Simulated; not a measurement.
## Band gap of chalcopyrite CuGaS2: levels of theory against measurement

Reference value: 2.5 eV (measured, temperature not stated, no zero-point or thermal correction, direct or pseudo-direct at Γ; as tabulated in Ghosh et al. (2024), arXiv:2401.16805).

| level (code) | value (eV) | cell (Å³/atom) |
|---|---|---|
| LDA+SOC | 0.61 (direct) | 18.75 |
| PBEsol+SOC | 0.66 (direct) | 18.75 |
| revPBE | 0.60 (direct) | 19.67 |
| PBE-D4 | 0.86 (direct) | 18.39 |
| PBEsol-D3(BJ) | ? | 17.76 |
| r²SCAN+rVV10 | 1.28 (direct) | 18.38 |
| HSE06 | ? | 18.95 |

Q: Fill in the missing entries.

A: 
- PBEsol-D3(BJ), value (eV): 0.95 (direct)
- HSE06, value (eV): 2.15 (direct)

Differences against the reference: LDA+SOC -1.89 eV, PBEsol+SOC -1.84 eV, revPBE -1.90 eV, PBE-D4 -1.64 eV, PBEsol-D3(BJ) -1.55 eV, r²SCAN+rVV10 -1.22 eV, HSE06 -0.35 eV.

The best agreement in this table is that of HSE06 (-0.35 eV). Farthest off: LDA+SOC (-1.89 eV), revPBE (-1.90 eV). Of these only HSE06 lands within 0.5 eV. All 7 levels lie below the reference.

Density-functional values are differences of (generalised) Kohn–Sham levels of a static lattice; semilocal ones lie below quasiparticle gaps as a rule. Measured values hold zero-point and thermal shifts unless a correction is named. Spin–orbit coupling is included only where a level's name says +SOC; with heavier elements it mostly lowers gaps and can invert bands.  Values are at the level's own equilibrium cell; LDA+SOC at the measured cell (atoms relaxed with PBEsol); PBEsol+SOC at the measured cell (atoms relaxed with PBEsol). Cutoffs and k meshes differ between the levels. The program's density-functional and Hartree–Fock values are scalar-relativistic unless marked +SOC, with PAW data made under PBE.

Differences are worked out from the printed values.
